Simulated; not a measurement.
# O2+ (quartet): trial inputs and their diagnosis at distance O1–O2 = 2.459 Å

2 inputs are run for O2+ (quartet) as typed; the log has to tell whether the result can be used and what must change.

Method: the settings change from run to run; program: unnamed code, Gaussian basis.

25 further runs of the same task are left out: 1 for a known fault of the program, 20 that didn't finish, 4 set aside as unsound or not needed. Runs told in other sessions of the task aren't counted.

**1. What is computed**

The geometry derives from a PBE0/def2-TZVP stationary point (not a proven minimum). One bond is set to the value named and the two fragments are kept rigid.

2 atoms, charge 1, spin multiplicity 4.

Atoms are counted from 1 here; the program's logs count them from 0.

No contacts short enough for the rule that draws bonds.

**2. Input 1**

in.yaml reads:

```yaml
crystal:
  periodic: [false, false, false]
  atoms:
    - {symbol: O, position_ang: [0.000000, 0.000000, 0.000000]}
    - {symbol: O, position_ang: [0.000000, 0.000000, 2.459000]}
basis:
  gaussian: {orbitals: 6-31G}
total_charge: 1
magnetization: {spin_polarized: false, initial_magnetization: 3}
correlation: {method: fic_mrcisd_q, electrons: valence}
scf: {lower_state_search: light}
```

On the command line:

```sh
$ dft run in.yaml --threads 1 --pin off --events-out ev --progress --plain --max-ram 2393MiB
```

What it wrote:

```text
Error: this correlation method needs an active space: name one as the reference
```

Run time: 0.03 s. Hardware: 1 thread of Arm Neoverse V2, shared host.

What is wrong: The run was refused. This method needs an active space and has none. Cure: add an active_space block.

**3. Input 2**

in.yaml reads:

```yaml
crystal:
  periodic: [false, false, false]
  atoms:
    - {symbol: O, position_ang: [0.000000, 0.000000, 0.000000]}
    - {symbol: O, position_ang: [0.000000, 0.000000, 2.459000]}
basis:
  gaussian: {orbitals: 6-31G}
total_charge: 1
magnetization: {spin_polarized: true, initial_magnetization: 7}
correlation: {method: ccsd_t, electrons: valence}
accuracy: high
scf: {lower_state_search: full}
```

Same command.

What it wrote, cut to the lines that bear on the results:

```text
Functional definition: HF
  name "HF"
  cite "Fock, Z. Phys. 61, 126 (1930) doi:10.1007/BF01340294"
  parent pbe
[...]
271 factors; integrals over basis functions are off by at most 3.1e-9 eV
[...]
mean field -4036.55322615 eV, -148.3405949868 hartree, gradient 2.2e-8 eV, S^2 15.758965; 3 other end points of the search recorded, 0 dependent functions left out
2 core orbitals not correlated: weight in the atoms' cores, before any rotation towards them, 1.000 or more for the frozen orbitals, at most 0.000 for the correlated occupied ones
reference -4036.55322615 eV, -148.3405949868 hartree; 9, 2 occupied and 7, 14 virtual orbitals, 271 factors
second order -1.31847608 eV of doubles, -0.00000000 eV of singles
cycle   1  -1.59066308 eV  change   -2.7e-1 eV  update   3.8e-2
[...]
cycle  18  -1.75944956 eV  change  -6.2e-10 eV  update  6.0e-10
perturbative correction -0.02226740 eV, -0.0008183120 hartree
Total energy: -4038.33494311 eV, -148.4060718775 hartree
```

It took 0.27 s on 1 thread of Arm Neoverse V2, shared host.

Diagnosis: The run converged, which proves nothing about the input. Far too many unpaired electrons are asked for. Its energy belongs to the state of multiplicity 8, not to the quartet that was meant. To mend it, set initial_magnetization to that of the wanted state.

**4. How the runs ended**

```tsv
input	level	ended	cause	time
1	'fic_mrcisd_q'/6-31G	refused	this method needs an active space and has none	0.03 s
2	CCSD(T) on UHF/6-31G	converged	far too many unpaired electrons are asked for	0.27 s
```

1 refused, 1 converged. The input that converges on a wrong geometry or spin is the dangerous one: no error points at it, so geometry and ⟨S²⟩ have to be checked.
